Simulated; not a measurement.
Question: CoP₃ in space group Im-3 (No. 204; Co on 8c, P on 24g) is relaxed with the unnamed program at the r²SCAN level (PAW). What lattice parameters of the conventional cell result?

Answer: a = 7.690 Å.

Question: Give the free coordinates with the occupied sites.

Answer: In one choice of origin and axes:

```
atom  site  symmetry       x       y       z
----  ----  --------  ------  ------  ------
Co      8c      .-3.  0.2500  0.2500  0.2500
P      24g       m..  0.0000  0.3478  0.1455
```

Question: Is it a metal or does it have a gap at this level?

Answer: No gap at this level.

Measured, for comparison: gap (eV) 0.43 [temperature not stated; as given in Sangtae Kim, Miso Lee, Changho Hong et al., Scientific Data (2020), doi:10.1038/s41597-020-00723-8] against 0.00. The calculation is for a static lattice.

The first step of the workflow began from a Materials Project structure, measured or hypothetical; the Crystallography Open Database files this formula in space group No. 204, but the cells were not matched. Whether it is the stable phase at ambient conditions was not checked. The cell was relaxed with r²SCAN under the symmetry of its start; its stability against distortions is not shown here. The run is not spin-polarised.

Potentials: the later of the program's two PAW sets.
